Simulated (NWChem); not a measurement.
# HF (hydrogen fluoride) at URPBE/cc-pVTZ-DK (DKH2)

What is the energy change on altering one bond length of HF (hydrogen fluoride) at URPBE/cc-pVTZ-DK (DKH2)? 

The calculation is run with NWChem 7.3.0.

4 further runs of the same task are left out: 4 set aside as unsound or not needed.

**Experimental background.**

From NIST CCCBDB, for the gas: dipole moment 1.82 D.

How close the calculation comes is told below.

### 1 The system as given

HF has 2 atoms, charge 0, and is taken as a singlet. SMILES: `F`. The shape is that of a PBE0-D4/def2-TZVP optimisation.

Bond lengths: F1–H2 0.920 Å.

### 2 Energy and forces at URPBE/cc-pVTZ-DK (DKH2)

Contents of fh.nw:

```
start fh
title "FH gradient"
memory 2200 mb
charge 0

geometry units angstrom noautosym nocenter
zmatrix
  F
  H 1 0.919961
end
end

basis spherical
F library cc-pVTZ-DK
H library cc-pVTZ-DK
end

relativistic
douglas-kroll dkh
end

dft
xc rpbe cpbe96
odft
grid medium
print medium
end

task dft gradient
```

The run is started by

```
$ nwchem fh.nw > fh.out
```

What it wrote:

```text
[...]
          Wavefunction type:  spin polarized.
          No. of atoms     :     2
          No. of electrons :    10
[...]
          Charge           :     0
          Spin multiplicity:     1
[...]
          AO basis - number of functions:    44
[...]
              XC Information
              --------------
                          RPBE Exchange Functional  1.000
            Perdew 1991 LDA Correlation Functional  1.000 local
           PerdewBurkeErnz. Correlation Functional  1.000 non-local
[...]
 d= 0,ls=0.0,diis     1   -100.5199030455 -1.06D+02  5.30D-03  1.02D-01     1.6
[...]
 d= 0,ls=0.0,diis     6   -100.5569674692 -5.39D-07  8.59D-07  2.89D-09     5.0
[...]
         Total DFT energy =     -100.556967469202
      One electron energy =     -150.656528791535
           Coulomb energy =       55.762272418762
    Exchange-Corr. energy =      -10.839664511842
 Nuclear repulsion energy =        5.176953415414
[...]
      <S2> =      0.0000 (Exact =     0.0000)
[...]
  wavefunction    = open shell
[...]
                         DFT ENERGY GRADIENTS
    atom               coordinates                        gradient
                 x          y          z           x          y          z
   1 F       0.000000   0.000000   0.000000    0.000000  -0.000000   0.011208
   2 H       0.000000   0.000000   1.738474   -0.000000   0.000000  -0.011208
[...]
```

Wall time 7.5 s (1 thread of Intel Xeon Platinum 8175M at 2.50GHz (Skylake/Cascade Lake), shared host); peak memory 0.15 GiB.

### 3 The distorted shape at the same level

Contents of mol.nw:

```
start mol
memory 2200 mb
geometry units angstrom noautosym nocenter noautoz
F    -0.585000    0.216900   -0.294600
H     0.390000   -0.144600    0.196400
end
basis spherical
* library cc-pVTZ-DK
end
relativistic
douglas-kroll dkh
end
dft
xc rpbe cpbe96
odft
grid medium
end
task dft gradient
```

The run is started by

```
$ nwchem mol.nw > mol.out
```

What it wrote:

```text
[...]
          Wavefunction type:  spin polarized.
          No. of atoms     :     2
          No. of electrons :    10
[...]
          Charge           :     0
          Spin multiplicity:     1
[...]
          AO basis - number of functions:    44
[...]
              XC Information
              --------------
                          RPBE Exchange Functional  1.000
            Perdew 1991 LDA Correlation Functional  1.000 local
           PerdewBurkeErnz. Correlation Functional  1.000 non-local
[...]
 d= 0,ls=0.0,diis     1   -100.4657207852 -1.05D+02  8.63D-03  1.25D-01     1.7
[...]
 d= 0,ls=0.0,diis     7   -100.5267189533 -9.58D-09  2.13D-07  1.61D-10     5.7
[...]
         Total DFT energy =     -100.526718953263
      One electron energy =     -148.828880873871
           Coulomb energy =       54.909262956694
    Exchange-Corr. energy =      -10.748663184911
 Nuclear repulsion energy =        4.141562148825
[...]
      <S2> =      0.0000 (Exact =     0.0000)
[...]
  wavefunction    = open shell
[...]
                         DFT ENERGY GRADIENTS
    atom               coordinates                        gradient
                 x          y          z           x          y          z
   1 F      -1.105490   0.409882  -0.556713   -0.096143   0.035647  -0.048416
   2 H       0.736993  -0.273254   0.371142    0.096143  -0.035647   0.048416
[...]
```

Wall time 8.4 s (1 thread of Intel Xeon Platinum 8175M at 2.50GHz (Skylake/Cascade Lake), shared host); peak memory 0.15 GiB.

### 4 Results

At URPBE/cc-pVTZ-DK (DKH2):

| quantity | value |
| --- | --- |
| first shape: total energy | -100.55697 Eh |
| first shape: dipole moment | 1.75 D |
| first shape: HOMO energy | -9.02 eV |
| first shape: LUMO energy | 0.15 eV |
| first shape: HOMO–LUMO gap | 9.17 eV |
| first shape: largest force on an atom | 0.576 eV/Å |
| distorted shape: total energy | -100.52672 Eh |
| distorted shape: dipole moment | 2.03 D |
| distorted shape: HOMO energy | -8.57 eV |
| distorted shape: LUMO energy | -1.90 eV |
| distorted shape: HOMO–LUMO gap | 6.67 eV |
| distorted shape: largest force on an atom | 5.831 eV/Å |
| energy change with the F1–H2 bond stretched from 0.920 to 1.150 Å | 0.823 eV |

**Reading.** With the F1–H2 bond stretched from 0.920 to 1.150 Å the energy rises by 0.82 eV (19.0 kcal/mol). The first shape isn't relaxed at this level, so the change isn't measured from a minimum. The largest force (first shape) is 0.58 eV/Å: the shape isn't a stationary point for this species at this level. Experiment gives 1.82 D for the dipole moment (NIST CCCBDB), so the computed value is 0.07 D (4 %) too low.
